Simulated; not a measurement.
With r²SCAN+D4 in a plane-wave PAW code, Hf in the hcp (Mg type) structure (P6_3/mmc) relaxes to a = 3.194 Å, c = 5.039 Å. Hf has 12 nearest neighbours from 3.12 Å (anticuboctahedral).

Electronic character: metallic (no gap).

An equation-of-state fit gives a bulk modulus of 111 GPa. The relaxed-ion elastic constants in GPa are C11 = 189, C12 = 77.4, C13 = 65.6, C33 = 206, C44 = 59.1. The elastic constants imply a Debye temperature near 249 K.

Measured, for comparison: V (Å³/atom) 22.30 [static lattice; 0 K; as given in K. Lejaeghere, V. Van Speybroeck, G. Van Oost et al., Critical reviews in solid state and materials sciences (2013), arXiv:1204.2733] against 22.26; B₀ (GPa) 110 [static lattice; 0 K; as given in Vázquez-Parga, Fernández-Martínez, Viñes, J. Chem. Theory Comput. (2023), doi:10.1021/acs.jctc.3c00612] against 111. The calculation is for a static lattice.

The cell was relaxed with r²SCAN+D4 under the symmetry of its start. The run is not spin-polarised. The pairwise dispersion correction was not fitted to metals. As this level gives no gap, shear constants depend on the k-mesh and smearing (Fermi–Dirac, 0.1 eV here). Axis ratios of metals converge slowly with the k-mesh, so a and c are less sure than the volume. Spin–orbit coupling is left out wherever it is not named.

Potentials: the later of the program's two PAW sets.
